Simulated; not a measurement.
Task: BaTe (rock salt, Fm-3m) is relaxed with plane-wave PAW PBE. What lattice parameters of the conventional cell result?

Result: a = 7.065 Å.

Task: Is it a metal or does it have a gap at this level?

Result: A gap of 1.66 eV, indirect.

Measured, for comparison: gap (eV) 3.08 [optical gap; below room temperature; 113 K; as given in M J Lucero, T M Henderson, G E Scuseria, Journal of Physics Condensed Matter (2012), arXiv:1111.4515] against 1.66 (no spin–orbit coupling); a (Å) 7.007 [room temperature; as given in M J Lucero, T M Henderson, G E Scuseria, Journal of Physics Condensed Matter (2012), arXiv:1111.4515] against 7.065. The calculation is for a static lattice.

The cell was relaxed with PBE under the symmetry of its start. Spin–orbit coupling is left out wherever it is not named.

Potentials: the later of the program's two PAW sets.
